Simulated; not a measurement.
According to the unnamed program at the PBE+D3(BJ) level (PAW), Pd in the fcc (Cu type) structure (Fm-3m) relaxes to a = 3.889 Å. Pd has 12 nearest neighbours from 2.75 Å (cuboctahedral).

Electronic character: metallic (no gap).

The bulk modulus is 193 GPa. The relaxed-ion elastic constants in GPa are C11 = 236, C12 = 173, C44 = 87.4. The elastic constants imply a Debye temperature near 301 K.

Measured, for comparison: a (Å) 3.876 [static lattice; 0 K; as given in Daniel Mejia-Rodriguez, S. B. Trickey, Physical review. B. (2018), arXiv:1807.09216] against 3.889; B₀ (GPa) 195 [static lattice; 0 K; as given in Vázquez-Parga, Fernández-Martínez, Viñes, J. Chem. Theory Comput. (2023), doi:10.1021/acs.jctc.3c00612] against 193; C11 (GPa) 234 [0 K or low temperature; 0 K; as given in Cristiano Malica, Andrea Dal Corso, Journal of Physics Condensed Matter (2021), arXiv:2109.00459] against 236. The calculation is for a static lattice.

The cell was relaxed with PBE+D3(BJ) under the symmetry of its start. No spin polarisation was allowed. The pairwise dispersion correction was not fitted to metals. As this level gives no gap, shear constants depend on the k-mesh and smearing (Fermi–Dirac, 0.1 eV here). On the denser mesh and wider smearing of the elastic run this cell carries a stress of 0.4 GPa. Spin–orbit coupling is left out wherever it is not named.

Potentials: the later of the program's two PAW sets.
